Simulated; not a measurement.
**H2O+ (doublet): trial inputs and their diagnosis at scale of all distances = 1.979**

3 inputs are run for H2O+ (doublet) as typed; the log has to tell whether the result can be used and what must change.

Computed with an electronic-structure code, Gaussian basis. Level: the settings change from run to run.

## Step 1: What is computed

The geometry derives from a PBE0/def2-TZVP stationary point (not a proven minimum). All distances are scaled together.

3 atoms, charge 1, spin multiplicity 2.

Atoms are counted from 1 here; the program's logs count them from 0.

No contacts short enough for the rule that draws bonds.

As a file:

```xyz
3

O     0.00000   -0.12786    0.00000
H     0.00000    1.01476   -1.62504
H     0.00000    1.01476    1.62504
```

## Step 2: Input 1

Input file in.yaml:

```yaml
crystal:
  periodic: [false, false, false]
  atoms:
    - {symbol: O, position_ang: [0.000000, -0.127857, 0.000000]}
    - {symbol: H, position_ang: [0.000000, 1.014760, -1.625036]}
    - {symbol: H, position_ang: [0.000000, 1.014760, 1.625036]}
basis:
  gaussian: {orbitals: cc-pVDZ}
total_charge: 1
magnetization: {spin_polarized: false, initial_magnetization: 1}
correlation: {method: fic_mrcisd_q_relaxed, electrons: all, active_space: {window: {electrons: 5, orbitals: 3}, states: [{multiplicity: 2, weights: [1, 1, 1, 1]}], root: 0}}
scf: {lower_state_search: light}
```

Run with:

```
> dft run in.yaml --threads 1 --pin off --events-out ev --progress --plain --max-ram 2393MiB
```

The program printed:

```text
Functional definition: HF
  name "HF"
  cite "Fock, Z. Phys. 61, 126 (1930) doi:10.1007/BF01340294"
  parent pbe
  exchange = exact_x
  correlation = 0
362 factors; integrals over basis functions are off by at most 2.2e-7 eV
mean field evaluation 1: about -2039.9202 eV, gradient 5.5e1 eV
mean field evaluation 2: about -2039.9203 eV, gradient 5.5e1 eV
mean field evaluation 4: about -2047.1687 eV, gradient 2.0e1 eV
mean field evaluation 8: about -2048.5380 eV, gradient 4.0e-1 eV
mean field evaluation 16: about -2046.1841 eV, gradient 5.9e-1 eV
mean field evaluation 32: about -2047.6436 eV, gradient 7.7e-2 eV
mean field evaluation 64: about -2046.2805 eV, gradient 8.7e-1 eV
mean field evaluation 96: about -2048.5349 eV, gradient 3.9e-1 eV
mean field evaluation 128: about -2046.3957 eV, gradient 1.5e-1 eV
mean field evaluation 160: about -2047.6437 eV, gradient 2.1e-6 eV
mean field evaluation 192: about -2047.6437 eV, gradient 2.3e-6 eV
mean field -2048.53906532 eV, -75.2824221010 hartree, gradient 1.8e-6 eV, S^2 0.750000; 17 other end points of the search recorded, 0 dependent functions left out
reference -2048.53906532 eV, -75.2824221010 hartree; 5, 4 occupied and 19, 20 virtual orbitals, 362 factors
Error: 4 states are sought, and the space of determinants holds 3 states of this symmetry and spin
```

Run time: 0.4 s. Hardware: 1 thread of AMD EPYC 7R13, shared host.

**Diagnosis.** The run stopped with an error. It says: «4 states are sought, and the space of determinants holds 3 states of this symmetry and spin». Cure: ask for fewer states or enlarge the space.

## Step 3: Input 2

Input file in.yaml:

```yaml
crystal:
  periodic: [false, false, false]
  atoms:
    - {symbol: O, position_ang: [0.000000, -0.127857, 0.000000]}
    - {symbol: H, position_ang: [0.000000, 1.014760, -1.625036]}
    - {symbol: H, position_ang: [0.000000, 1.014760, 1.625036]}
basis:
  gaussian: {orbitals: cc-pVDZ, fitting: {mean_field: def2-universal-jkfit}}
total_charge: 1
magnetization: {spin_polarized: false, initial_magnetization: 1}
correlation: {active_space: {ras: {orbitals: [3, 1, 19], electrons: 4, max_holes: 2, max_particles: 2}, fixed_orbitals: true}}
output: {forces: true}
```

Same command.

The program printed:

```text
Functional definition: HF
  name "HF"
  cite "Fock, Z. Phys. 61, 126 (1930) doi:10.1007/BF01340294"
  parent pbe
  exchange = exact_x
  correlation = 0
113 factors; integrals over basis functions are off by at most 6.1e-1 eV
mean field evaluation 1: about -2039.9187 eV, gradient 5.5e1 eV
mean field evaluation 2: about -2016.1188 eV, gradient 9.1e1 eV
mean field evaluation 4: about -2048.3815 eV, gradient 6.0e0 eV
mean field evaluation 8: about -2048.5394 eV, gradient 3.0e-6 eV
mean field evaluation 16: about -2045.6684 eV, gradient 5.0e-1 eV
mean field evaluation 32: about -2048.4049 eV, gradient 4.8e0 eV
mean field evaluation 64: about -2045.8346 eV, gradient 1.2e0 eV
mean field evaluation 96: about -2047.6437 eV, gradient 1.1e-3 eV
mean field -2048.53942559 eV, -75.2824353405 hartree, gradient 3.0e-6 eV, S^2 0.750000; 17 other end points of the search recorded, 0 dependent functions left out
reference -2048.53942559 eV, -75.2824353405 hartree; 5, 4 occupied and 19, 20 virtual orbitals, 113 factors
Error: 4 electrons in 23 orbitals form no window around the highest filled level of the reference
```

Run time: 0.3 s. Hardware: 1 thread of AMD EPYC 7R13, shared host.

**Diagnosis.** The run stopped with an error. The electron count of the restricted space is wrong. Fix: count the correlated electrons again.

## Step 4: Input 3

Input file in.yaml:

```yaml
crystal:
  periodic: [false, false, false]
  atoms:
    - {symbol: O, position_ang: [0.000000, -0.127857, 0.000000]}
    - {symbol: H, position_ang: [0.000000, 1.014760, -1.625036]}
    - {symbol: H, position_ang: [0.000000, 1.014760, 1.625036]}
basis:
  gaussian: {orbitals: cc-pVDZ}
total_charge: 1
magnetization: {spin_polarized: false, initial_magnetization: 1}
correlation: {active_space: {ras: {orbitals: [3, 1, 19], electrons: 8, max_holes: 2, max_particles: 2}, fixed_orbitals: true}}
accuracy: high
scf: {lower_state_search: off}
```

Launched as before.

The program printed:

```text
Functional definition: HF
  name "HF"
  cite "Fock, Z. Phys. 61, 126 (1930) doi:10.1007/BF01340294"
  parent pbe
  exchange = exact_x
  correlation = 0
these checks for a lower state are left out or cut short: stability, starts, cluster_reference, orbital_swaps, neighbouring_geometries, increment
401 factors; integrals over basis functions are off by at most 3.0e-9 eV
mean field evaluation 1: about -2039.9202 eV, gradient 5.5e1 eV
mean field evaluation 2: about -2039.9203 eV, gradient 5.5e1 eV
mean field evaluation 4: about -2047.1687 eV, gradient 2.0e1 eV
mean field evaluation 8: about -2048.5380 eV, gradient 4.0e-1 eV
mean field evaluation 16: about -2048.5391 eV, gradient 5.0e-9 eV
mean field -2048.53906535 eV, -75.2824221018 hartree, gradient 5.0e-9 eV, S^2 0.750000; 0 other end points of the search recorded, 0 dependent functions left out
reference -2048.53906535 eV, -75.2824221018 hartree; 5, 4 occupied and 19, 20 virtual orbitals, 401 factors
Error: 8 electrons in 23 orbitals form no window around the highest filled level of the reference
```

Run time: 0.12 s. Hardware: 1 thread of AMD EPYC 7R13, shared host.

What is wrong: The run stopped with an error. The electron count of the restricted space is wrong. Cure: count the correlated electrons again.

## Step 5: Summary

```csv
input,level,ended,cause,time
1,"MRCISD+Q(relaxed)(5,3)/cc-pVDZ",stopped by an error,"4 states are sought, and the space of determinants holds 3 states of this symmetry and spin",0.4 s
2,CISD/cc-pVDZ,stopped by an error,the electron count of the restricted space is wrong,0.3 s
3,CISD/cc-pVDZ,stopped by an error,the electron count of the restricted space is wrong,0.12 s
```

3 stopped by an error.
